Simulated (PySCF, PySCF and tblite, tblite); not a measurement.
# C4H8O2: conformers and averaged spectra, part 3 of 3

PySCF and tblite. Atoms count from 0.

### Step 12. Excited states, conformer 2: CAM-B3LYP/def2-SVPD in chloroform

The job: settings as JSON, then the geometry in Å.

```
{"job": {"xc": "CAM-B3LYP", "basis": "def2-SVPD", "nstates": 8, "ntriplets": 0, "solvent": "chloroform", "kind": "uv"}, "charge": 0, "multiplicity": 1}
C     -1.765244     0.386883    -0.680538
C     -1.277034    -0.431162     0.507340
C      0.174641    -0.211367     0.844490
O      0.607190     0.058705     1.933768
O      0.958307    -0.363843    -0.233400
C      2.345782    -0.181384    -0.019839
H     -1.667139     1.466333    -0.487163
H     -2.825455     0.178522    -0.885360
H     -1.186355     0.151325    -1.584516
H     -1.847289    -0.208025     1.419261
H     -1.402161    -1.507416     0.297992
H      2.730762    -0.909940     0.709453
H      2.830569    -0.326941    -0.992226
H      2.555697     0.828597     0.362307
```

The program printed:

```text
coarse grid: 11480 points
cycle   1  E = -307.1443475208  dE =  8.326e-01  |g| = 8.716e-01  |ddm| = 4.874e+00
cycle   2  E = -307.0107375667  dE =  1.336e-01  |g| = 1.259e+00  |ddm| = 2.230e+00
cycle   3  E = -307.2893374176  dE = -2.786e-01  |g| = 1.241e-01  |ddm| = 1.438e+00
cycle   4  E = -307.2916232550  dE = -2.286e-03  |g| = 6.296e-02  |ddm| = 1.580e-01
cycle   5  E = -307.2923152365  dE = -6.920e-04  |g| = 1.082e-02  |ddm| = 5.948e-02
cycle   6  E = -307.2923399602  dE = -2.472e-05  |g| = 3.458e-03  |ddm| = 1.915e-02
cycle   7  E = -307.2923430763  dE = -3.116e-06  |g| = 6.449e-04  |ddm| = 5.993e-03
final grid: 110224 points
cycle   8  E = -307.3608443574  dE = -3.268e-05  |g| = 3.761e-03  |ddm| = 6.420e-02
cycle   9  E = -307.3608442102  dE =  1.471e-07  |g| = 4.060e-03  |ddm| = 1.160e-02
cycle  10  E = -307.3608474690  dE = -3.259e-06  |g| = 4.985e-04  |ddm| = 4.585e-03
cycle  11  E = -307.3608475104  dE = -4.143e-08  |g| = 2.014e-04  |ddm| = 7.323e-04
cycle  12  E = -307.3608475176  dE = -7.183e-09  |g| = 7.233e-05  |ddm| = 3.018e-04
cycle  13  E = -307.3608475186  dE = -1.018e-09  |g| = 1.504e-05  |ddm| = 7.092e-05
cycle  14  E = -307.3608475187  dE = -5.730e-11  |g| = 4.413e-06  |ddm| = 2.843e-05
converged SCF energy = -307.3608475187

Static polarisability (au): isotropic 68.191, principal 58.020 71.145 75.409

Singlet excitations
state   eV       nm        f      main configurations
  1   6.0043    206.5   0.00190   H->L 0.53, H->L+1 0.34, H->L+2 0.08
  2   7.8781    157.4   0.01041   H->L+1 0.49, H->L 0.32
  3   8.1193    152.7   0.17601   H-1->L 0.64, H-1->L+1 0.17
  4   8.5307    145.3   0.03178   H-1->L+1 0.73, H-1->L 0.19
  5   8.7073    142.4   0.00248   H-3->L 0.30, H-2->L 0.26, H-3->L+1 0.17
  6   8.9030    139.3   0.01259   H->L+2 0.75
  7   8.9629    138.3   0.04972   H-2->L 0.43, H-3->L 0.21, H-2->L+1 0.10
  8   9.1089    136.1   0.00586   H->L+3 0.69
```

It took 28 s on 1 thread of Arm Neoverse V2, shared host; peak memory 0.93 GiB.

Key values: HOMO -9.61 eV, LUMO 1.16 eV; dipole 2.48 D; S1 6.00 eV.

### Step 13. The ensemble: properties at WP04/pcSseg-1 in chloroform

The job: settings as JSON, then the geometry in Å.

```
{"job": {"study": "conf", "smiles": "CCC(=O)OC", "search": {"seed": 6776, "n_embed": 90, "ff_keep": 18, "window": 3.0, "nmax": 8, "temps": [220, 260, 298.15, 340, 380], "t_ref": 298.15, "order": 0.0005, "geom": true}, "level": {"nmr": {"xc": "WP04", "basis": "pcSseg-1", "solvent": "chloroform"}, "sp": {"xc": "PBE0", "basis": "def2-TZVP", "solvent": "chloroform"}, "j": {"xc": "B3LYP", "basis": "pcJ-1", "top": 4}, "uv": {"xc": "CAM-B3LYP", "basis": "def2-SVPD", "nstates": 8, "ntriplets": 0, "top": 4, "solvent": "chloroform"}}, "kind": "conf"}, "charge": 0, "multiplicity": 1}
C     -2.247665    -0.388908    -0.318338
C     -1.109991     0.589507    -0.109141
C      0.243279    -0.071439    -0.120796
O      0.447232    -1.246033    -0.281359
O      1.222979     0.822035     0.072455
C      2.539623     0.302391     0.077337
H     -2.255547    -1.158121     0.467243
H     -2.146249    -0.911552    -1.280298
H     -3.217173     0.129265    -0.305925
H     -1.095734     1.376405    -0.882015
H     -1.201808     1.131568     0.846961
H      2.662503    -0.453057     0.868210
H      2.780011    -0.169768    -0.887411
H      3.207555     1.153002     0.258656
```

The program printed:

```text
conformer  sym    E(xTB)   E(DFT)   G(298.15 K)  weight  dipole/D
    1     Cs      0.000    0.000    0.000   0.8622    2.220
    2     C1      0.274    0.898    1.086   0.1378    2.404

mean shielding (ppm) by class
class atoms           220 K      260 K   298.15 K      340 K      380 K
  0 C  0            160.484    160.399    160.322    160.245    160.181
  1 C  1            141.181    141.082    140.992    140.903    140.828
  2 C  2             -10.87     -10.84    -10.812    -10.785    -10.762
  3 O  3             -88.85     -89.08    -89.287    -89.494    -89.669
  4 O  4            129.667    129.619    129.575    129.532    129.495
  5 C  5            117.663    117.661     117.66    117.659    117.658
  6 H  6,7,8         30.456     30.451     30.447     30.443     30.439
  7 H  9,10          29.232     29.235     29.238     29.241     29.244
  8 H  11,12,13      27.917     27.918     27.919     27.919      27.92
```


The search (ETKDG and KDG, MMFF94s, GFN2-xTB) embedded 90 structures, kept 2 distinct ones after the force field and 2 after xTB; 2 were carried on (window 3.0 kcal/mol at the search's own energies). Energies: PBE0/def2-TZVP in chloroform with D3(BJ).

Conformer by conformer (298 K):

```tsv
no.	group	mirror pair	ΔE xTB	ΔE DFT	ΔG	weight (%)	μ (D)	C0–C1–C2–O4 (°)	O3–C2–O4–C5 (°)	A, B, C (GHz)
1	Cs	no	0.00	0.00	0.00	86.2	2.22	-180	0	9.63, 2.16, 1.83
2	C1	yes	0.27	0.90	1.09	13.8	2.40	-52	0	6.29, 2.59, 2.00
```

Energies in kcal/mol. ΔG holds xTB vibrations and rotation, symmetry numbers and mirror pairs.

Weights (%) by temperature:

```tsv
no.	220 K	260 K	298 K	340 K	380 K
1	92.4	89.1	86.2	83.3	80.9
2	7.6	10.9	13.8	16.7	19.1
```

Other ways of weighting, at the same temperature:

```tsv
scheme	1	2	mean μ (D)
DFT free energy	86	14	2.25
DFT energy, symmetry counted	69	31	2.28
DFT energy alone	82	18	2.25
xTB energy, symmetry counted	44	56	2.32
xTB free energy	69	31	2.28
lowest conformer only	100	0	2.22
equal weights	50	50	2.31
conformers found from three starts alone	100	0	2.22
```

Shifts against references run at the same level ($^{17}$O H2O 324.9, $^{1}$H TMS 31.55, $^{13}$C TMS 173.1 ppm of shielding), by class of atoms, at 298 K:

```tsv
atoms	environment	no. 1	no. 2	average	measured
C2	ester carbonyl carbon	184.1	183.1	183.9	–
C5	methyl carbon bonded to O	55.5	55.5	55.5	–
C1	sp3 CH2 α to a carbonyl	31.7	34.8	32.1	27.2
C0	methyl carbon	12.4	15.1	12.8	9.2
H11, H12, H13	hydrogen on a methyl carbon bonded to O	3.63	3.61	3.63	–
H9, H10	hydrogen on an sp3 CH2 α to a carbonyl	2.32	2.22	2.31	2.32
H6, H7, H8	hydrogen on a methyl carbon	1.08	1.23	1.10	1.15
O3	ester carbonyl oxygen	413.2	420.3	414.2	–
O4	ester alkoxy oxygen	195.1	196.6	195.3	–
```

Measured: solution, not stated per compound (mostly CDCl3 or CCl4); Pretsch, Buehlmann, Badertscher, Structure Determination of Organic Compounds, 4th ed. (2009).

Couplings (Hz, B3LYP/pcJ-1; one pair named for each class, the eight largest averages at most for each number of bonds), from conformers that hold 100 % of the weight:

```tsv
pair	bonds	no. 1	no. 2	average
C5–H11	1	151.7	151.7	151.7
C0–H6	1	134.6	135.0	134.7
C1–H9	1	131.5	134.6	132.0
C1–C2	1	61.1	62.5	61.3
C0–C1	1	40.1	35.4	39.4
C2–O4	1	36.6	37.3	36.7
C2–O3	1	30.1	30.2	30.1
O4–C5	1	20.9	20.8	20.9
H9–H10	2	-21.3	-15.5	-20.5
C1–O4	2	-20.1	-19.3	-20.0
H6–H7	2	-14.2	-14.0	-14.2
H11–H12	2	-11.7	-11.7	-11.7
C2–H9	2	-7.5	-6.5	-7.4
O4–H11	2	-6.6	-6.5	-6.6
C1–H6	2	-3.8	-3.6	-3.8
C0–H9	2	-3.1	-4.2	-3.3
H6–H9	3	8.5	8.8	8.6
C2–H6	3	6.0	6.0	6.0
C2–H11	3	4.3	4.3	4.3
C0–O4	3	-2.5	-1.1	-2.4
O3–C5	3	-2.2	-2.2	-2.2
O3–H9	3	-1.2	-1.1	-1.2
C0–O3	3	-1.2	-0.6	-1.1
```

Effective distances for nuclear Overhauser effects, ⟨r⁻⁶⟩^(−1/6) as a mean over all pairs of two classes, so longer than the nearest pair where a class holds remote atoms (Å): H6···H9 2.65.

Lowest and brightest singlet by conformer (CAM-B3LYP/def2-SVPD in chloroform): no. 1 6.11 and 8.14 eV; no. 2 6.00 and 8.12 eV.

### Step 14. Outcome

What follows sums up all 3 parts.

| quantity | value |
| --- | --- |
| conformers | 2; the first in weight is no. 1 (Cs), 86 % at 298 K |
| root-mean-square dipole | 2.25 D |
| averaged $^{13}$C shifts (WP04/pcSseg-1 in chloroform) | 183.9, 55.5, 32.1, 12.8 ppm |
| averaged $^{1}$H shifts (WP04/pcSseg-1 in chloroform) | 3.63, 2.31, 1.10 ppm |

Conformer 1 leads with 86 % at 298 K, and its share goes from 92 % at 220 K to 81 % at 380 K. Among conformers over 5 %, C1 differs by 3.1 ppm, while the average moves by 0.4 ppm from 220 to 380 K. Against 2 measured $^{13}$C shifts the average misses by 4.3 ppm, the leading conformer alone by 3.9 ppm. Against 2 measured $^{1}$H shifts the average misses by 0.03 ppm, the leading conformer alone by 0.04 ppm. Vibration is missing from the shifts, so part of that gap is not the functional's.
